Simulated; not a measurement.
Results of B3LYP (VWN-RPA form) (PAW) for rock-salt TiN.

Numerical settings: plane-wave cutoff 460 eV, 12×12×12 k mesh, Fermi–Dirac smearing 0.05 eV, no spin polarisation, scalar-relativistic PAW data made under PBE.

Pressure at four volumes; x = ln(V/9.572 Å³). One pressure is withheld.

```
V (Å³/atom)        x  P (GPa)
-----------  -------  -------
9.094        -0.0512        ?
9.334        -0.0252     8.04
9.572         0.0000     0.30
10.051        0.0488   -12.51
```

Q: Pass a parabola P(x) through the three rows shown, estimate the bulk modulus and its pressure derivative near zero pressure, and predict the withheld pressure.

A: Slopes between the rows: (0.30 − (8.04))/(0.0000 − (-0.0252)) = -307.14 and (-12.51 − (0.30))/(0.0488 − (0.0000)) = -262.50 GPa. Their difference over the span 0.0740 is c = 44.64/0.0740 = 603.2 GPa, so P(x) = 8.04 + (-307.14)(x − (-0.0252)) + 603.2 (x − (-0.0252))(x − (0.0000)). At the middle row B = −dP/dx = −[-307.14 + 603.2 × 0.0252] = 291.9 GPa, and B′ = dB/dP = 2c/B = 4.1. At x = -0.0512 the parabola gives 16.83 GPa; the run gives 16.91 GPa. The Birch–Murnaghan fit to the energies at all volumes has B0 = 290 GPa and B′ = 4.2.

Measured, for comparison: bulk modulus 288 GPa (temperature not stated, no zero-point or thermal correction; as tabulated in Krasnenko and Brik (2013), arXiv:1306.3139). Computed (rounded) less measured: bulk modulus +0.7 %.

Note: the run has no spin polarisation, so it can have missed a magnetic state.
